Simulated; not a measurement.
In plane-wave PAW r²SCAN+D4, Hf in the hcp (Mg type) structure (P6_3/mmc) relaxes to a = 3.194 Å, c = 5.039 Å. Hf has 12 nearest neighbours from 3.12 Å (anticuboctahedral).

Electronic character: metallic (no gap).

Measured, for comparison: V (Å³/atom) 22.30 [static lattice; 0 K; as given in K. Lejaeghere, V. Van Speybroeck, G. Van Oost et al., Critical reviews in solid state and materials sciences (2013), arXiv:1204.2733] against 22.26. The calculation is for a static lattice.

Symmetry was held in the r²SCAN+D4 relaxation. The run is not spin-polarised. The pairwise dispersion correction was not fitted to metals. Axis ratios of metals converge slowly with the k-mesh, so a and c are less sure than the volume. Spin–orbit coupling is left out wherever it is not named.

Potentials: the earlier of the program's two PAW sets. The files were generated under PBE; for other functionals the program regenerates the frozen cores, and for LDA and PBEsol the local potential too.
